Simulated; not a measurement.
# Data sheet: Te₂Pt (DFT)

Te₂Pt:
```yaml
crystal:
  lattice:
    - [4.04341, 0.00000, 0.00000]
    - [-2.02170, 3.50169, 0.00000]
    - [0.00000, 0.00000, 5.31991]
  atoms:
    - { symbol: Te, position: [0.33333, 0.66667, 0.25592] }
    - { symbol: Te, position: [0.66667, 0.33333, 0.74408] }
    - { symbol: Pt, position: [0.00000, 0.00000, 0.00000] }
```

Space group P-3m1 (No. 164); conventional cell a = b = 4.043 Å, c = 5.320 Å, α = β = 90.00°, γ = 120.00°.

Method: the unnamed program at the r²SCAN+D4 level (PAW). Structure relaxed to zero pressure with the same functional. Other levels are named where they apply.

### Cell and energy

```
Property                                                       Value
-----------------------------------------------------  -------------
Volume per atom                                             25.11 Å³
Density                                                   9.93 g/cm³
Formation energy from the elements (no fitted shifts)  -0.43 eV/atom
```

### Electronic structure

```
Quantity                                                                     Value
------------------------------------  --------------------------------------------
Electronic character                                             metallic (no gap)
Density of states at the Fermi level  0.38 states/eV per atom (mean over ±0.08 eV)
Gap with spin–orbit coupling                                       none (metallic)
```

### Mechanics

```
Quantity                                                                                                      Result
--------------------------------------------  ----------------------------------------------------------------------
Bulk modulus (Birch–Murnaghan fit)                                                                          390 kbar
Pressure derivative B′                                                                                          13.8
Elastic constants (relaxed ions, GPa)         C11 = 161, C12 = 51.3, C13 = 30.0, C14 = -16.9, C33 = 42.8, C44 = 29.5
Mechanical stability                                                          stable (all eigenvalues of C positive)
Hill bulk and shear moduli                                                                         53.1 and 33.7 GPa
Young's modulus                                                                                             83.4 GPa
Poisson's ratio                                                                                                 0.24
Debye temperature from the elastic constants                                                                   208 K
```

### Phonons

```
Property                                        Value
-----------------------------  ----------------------
Highest zone-centre frequency               170 cm^-1
Zone-centre stability          no imaginary mode at Γ
```

### Charges

```
Item                          Value
-------------  --------------------
Bader charges  Te +0.22, Pt -0.44 e
```

Measured values beside these (the calculation is for a static lattice, so differences also hold thermal and zero-point effects unless the basis says static lattice):

| quantity | measured | r²SCAN+D4 | basis and source |
|---|---|---|---|
| a (Å) | 4.026 | 4.043 | temperature not stated; as given in arXiv:2312.15371 |
| c (Å) | 5.221 | 5.320 | temperature not stated; as given in arXiv:2312.15371 |

The r²SCAN+D4 relaxation kept the symmetry of its start. The run is not spin-polarised. As this level gives no gap, shear constants depend on the k-mesh and smearing (Fermi–Dirac, 0.1 eV here). As this level gives no gap, phonon frequencies hold no LO–TO term and depend on the k-mesh and smearing (Fermi–Dirac, 0.1 eV here). The references are the lowest solids computed at this level, not always the standard phases. Spin–orbit coupling is left out wherever it is not named.

Potentials: the later of the program's two PAW sets.
